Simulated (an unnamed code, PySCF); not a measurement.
## Cohesive energy of zinc-blende ZnSe: levels of theory against measurement

Reference value: 2.67 eV/atom (measured, zero-point energy (9/8 kB θD) added and atomic spin-orbit splittings removed, spin-orbit-averaged atoms; as tabulated in Albrecht et al. (1997), arXiv:cond-mat/9706128).

Problem. Which of these levels comes closest to the reference?
A) PBE0 (unnamed code)
B) PBE-D3(BJ) (unnamed code)
C) Hartree–Fock (PySCF)
D) PBE (PySCF)

Solution. A, PBE0 (unnamed code)

```tsv
level (code)	value (eV/atom)	cell (Å³/atom)	error (eV/atom)
PBE (PySCF)	2.49 ± 0.04	23.84	-0.18
PBE-D3(BJ) (unnamed code)	2.90	22.60	+0.23
PBE0 (unnamed code)	2.66	23.09	-0.01
Hartree–Fock (PySCF)	1.87 ± 0.1	24.80	-0.80
```

Of the ranked levels PBE0 (-0.01 eV/atom) comes nearest. Among them Hartree–Fock (-0.80 eV/atom) misses by most. Of the ranked levels only PBE0 lands within 0.1 eV/atom.

Free atoms are spin-polarised, in the lowest state found; at levels without +SOC their spin–orbit coupling is left out.  A ± on a computed value is a rough bar: the spread of its extrapolation, a floor set from checks against published values, or a statistical error. Each level is taken at its own relaxed cell. Cutoffs and k meshes differ between the levels. The unnamed code's density-functional and Hartree–Fock values are scalar-relativistic unless marked +SOC, with PAW data made under PBE.

Differences are worked out from the printed values.
